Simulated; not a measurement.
According to DFT-r²SCAN+D4 with PAW potentials, Pb in the fcc (Cu type) structure (Fm-3m) relaxes to a = 4.972 Å. Pb has 12 nearest neighbours from 3.52 Å (cuboctahedral).

Electronic character: metallic (no gap).

Measured, for comparison: a (Å) 4.902 [static lattice; 0 K; as given in Gábor I. Csonka, John P. Perdew, Adrienn Ruzsinszky et al., Physical Review B (2009), arXiv:0903.4037] against 4.972. The calculation is for a static lattice.

The cell was relaxed with r²SCAN+D4 under the symmetry of its start. The pairwise dispersion correction was not fitted to metals. Spin–orbit coupling is left out wherever it is not named.

Potentials: the earlier of the program's two PAW sets. The files were generated under PBE; for other functionals the program regenerates the frozen cores, and for LDA and PBEsol the local potential too.
